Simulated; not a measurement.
Q: Au (fcc (Cu type), Fm-3m) is relaxed with PBEsol in a plane-wave PAW code. What lattice parameters of the conventional cell result?

A: a = 4.082 Å.

Measured, for comparison: a (Å) 4.062 [static lattice; 0 K; as given in Daniel Mejia-Rodriguez, S. B. Trickey, Physical review. B. (2018), arXiv:1807.09216] against 4.082. The calculation is for a static lattice.

The cell was relaxed with PBEsol under the symmetry of its start. Scalar-relativistic: spin–orbit coupling is off unless named, which matters more the heavier the elements.

Potentials: the earlier of the program's two PAW sets. The files were generated under PBE; for other functionals the program regenerates the frozen cores, and for LDA and PBEsol the local potential too.
